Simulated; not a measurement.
**O⁴⁺ in [He] 2s2: an all-electron calculation**

Aim: the levels, the sizes of the orbitals and the parts of the energy of the oxygen ion O4+.

Method: non-relativistic Kohn-Sham, exchange-only PBE, spin-polarised, spherical densities, point nucleus. Code: a radial shooting solver on a logarithmic mesh, Libxc functionals.

### Step 1. The atom as given

- element: oxygen (Z = 8)
- charge: +4
- electrons: 4
- configuration: [He] 2s2

Outer shells as boxes (Hund's rule):

O⁴⁺
```
[He] core
2s [↑↓]
```

### Step 2. The run

Settings of this run:

```text
Z 8
configuration [He] 2s2 2p0 3s0 3d0
relativity non-relativistic
functional pbe,
spin polarised
nucleus point
```

**Question.** What will this run give?

The runs gave:

| quantity | value |
| --- | --- |
| total energy | -68.19998 hartree |
| exchange-correlation share of it | 8.63 % |
| −T/E | 1.0000 |
| highest occupied level | 2s, -101.58 eV |
| most extended occupied level | 2s up, <r> = 0.933 bohr |
| radius at density 0.001 e/bohr³ | 2.14 bohr |
| maxima of the radial density | 2 |
| ionisation energy, NIST | 113.90 (exp.) eV |

2 principal shells are occupied and 2 maxima appear in the radial density. The ratio −T/E is 1.0000; for a non-relativistic Coulomb system it is 1 up to the kinetic part of correlation. Minus the highest eigenvalue, 101.58 eV, is 89 % of the tabulated ionisation energy (113.90 eV); the potential of a semilocal functional falls off too fast, so its top eigenvalue is too shallow. 

**Sources of the measured values.**

NIST reports: ionisation energy of O⁴⁺ 113.899 eV.

Time and hardware: the run behind this took 0.04 s on one thread (processor not recorded).
